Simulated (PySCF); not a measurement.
# NH3 (ammonia) at CCSD(T)/6-31G

What is the vertical ionisation energy of NH3 (ammonia) at CCSD(T)/6-31G? The job is set up through a Python script.

Program for the calculation: PySCF 2.14.0.

5 further runs of the same task are left out: 5 set aside as unsound or not needed.

**Measured values to compare with.**

From NIST CCCBDB, for the gas: vertical ionisation energy 10.82 eV.

The results are compared with them further down.

**1. The system as given**

The species is NH3 (4 atoms), meant as a singlet with charge 0. SMILES: `N`. Geometry: relaxed at PBE0-D4/def2-TZVP.

Bond lengths: N1–H2 1.013 Å, N1–H3 1.013 Å, N1–H4 1.013 Å. Angles: H2–N1–H3 107.1°, H2–N1–H4 107.1°, H3–N1–H4 107.1°.

**2. A single-point energy at CCSD(T)/6-31G**

job.py reads:

```python
from pyscf import gto, cc

molecule = gto.Mole()
molecule.atom = '''
N     -0.132111     0.471430     0.209627
H      0.926854    -0.570357     1.415745
H     -1.677094    -0.570584    -0.224707
H      0.882351     0.669492    -1.400665
'''
molecule.max_memory = 1860
molecule.basis = '6-31g'
molecule.spin = 0
molecule.unit = 'bohr'
molecule.verbose = 3
molecule.build()

hf = molecule.RHF()
hf.conv_tol = 1e-10
hf.kernel()
if not hf.converged:
    hf = hf.newton().run(hf.mo_coeff, hf.mo_occ)

mycc = cc.CCSD(hf, frozen=1)
mycc.kernel()
e_t = mycc.ccsd_t()
e_tot = mycc.e_tot + e_t
print(f'total energy: {e_tot:.8f} hartree')
```

The run is started by

```bash
$ OMP_NUM_THREADS=1 python job.py
```

The program printed:

```text
converged SCF energy = -56.1613571116493
E(CCSD) = -56.28997251901805  E_corr = -0.1286154073687381
CCSD(T) correction = -0.00141860822608159
total energy: -56.29139113 hartree
```

Wall time 0.87 s (1 thread of Arm Neoverse V1, shared host); peak memory 0.12 GiB.

**3. The doublet cation at the same level**

run.py reads:

```python
from pyscf import gto, scf, cc

system = gto.M(
    atom='''
N     -0.069910     0.249470     0.110930
H      0.490470    -0.301820     0.749180
H     -0.887480    -0.301940    -0.118910
H      0.466920     0.354280    -0.741200
''',
    verbose=3,
    charge=1,
    basis='6-31g',
    max_memory=1860,
    spin=1,
)

mf = scf.UHF(system)
mf.conv_tol = 1e-10
mf.kernel()
if not mf.converged:
    mf = mf.newton().run(mf.mo_coeff, mf.mo_occ)

mycc = cc.CCSD(mf, frozen=1)
mycc.kernel()
e_t = mycc.ccsd_t()
etot = mycc.e_tot + e_t
print('E = %.10f Eh' % etot)
```

The run is started by

```bash
$ OMP_NUM_THREADS=1 python run.py
```

The program printed:

```text
converged SCF energy = -55.8260480003652  <S^2> = 0.75719563  2S+1 = 2.0071827
E(UCCSD) = -55.92960093590487  E_corr = -0.1035529355396935
UCCSD(T) correction = -0.000821362225423232
E = -55.9304222981 Eh
```

Run time: 0.76 s. Hardware: 1 thread of Arm Neoverse V1, shared host; peak memory 0.1 GiB.

**4. Outcome**

At CCSD(T)/6-31G, 1 core orbital frozen:

| quantity | value |
| --- | --- |
| singlet NH3: total energy | -56.29139 Eh |
| singlet NH3: dipole moment (Hartree–Fock density) | 2.30 D |
| singlet NH3: HOMO energy (Hartree–Fock orbitals) | -11.26 eV |
| singlet NH3: LUMO energy (Hartree–Fock orbitals) | 5.87 eV |
| singlet NH3: HOMO–LUMO gap (Hartree–Fock orbitals) | 17.13 eV |
| singlet NH3: correlation energy (1 core orbital frozen) | -130.0 mEh |
| singlet NH3: (T) correction | -1.42 mEh |
| singlet NH3: T1 diagnostic | 0.006 |
| doublet cation: total energy | -55.93042 Eh |
| doublet cation: HOMO energy (Hartree–Fock orbitals) (highest over α and β) | -26.38 eV |
| doublet cation: LUMO energy (Hartree–Fock orbitals) (lowest over α and β) | -7.36 eV |
| doublet cation: correlation energy (1 core orbital frozen) | -104.4 mEh |
| doublet cation: (T) correction | -0.82 mEh |
| doublet cation: ⟨S²⟩ of the reference determinant | 0.757 |
| doublet cation: T1 diagnostic | 0.007 |
| vertical ionisation energy (to the doublet cation) | 9.822 eV |

What this shows: Removing an electron at fixed nuclei costs 9.82 eV (227 kcal/mol). The measured vertical value is 10.82 eV (NIST CCCBDB): this level is 1.00 eV (9 %) too low. Mulliken charges (singlet NH3) of the mean-field density run from -0.91 on N1 to +0.30 on H2; they depend strongly on the basis. The triples (singlet NH3) make up 1.1 % of the correlation energy. Mulliken charges (doublet cation) of the mean-field density run from -0.42 on N1 to +0.47 on H2; they depend strongly on the basis. The triples (doublet cation) make up 0.8 % of the correlation energy.
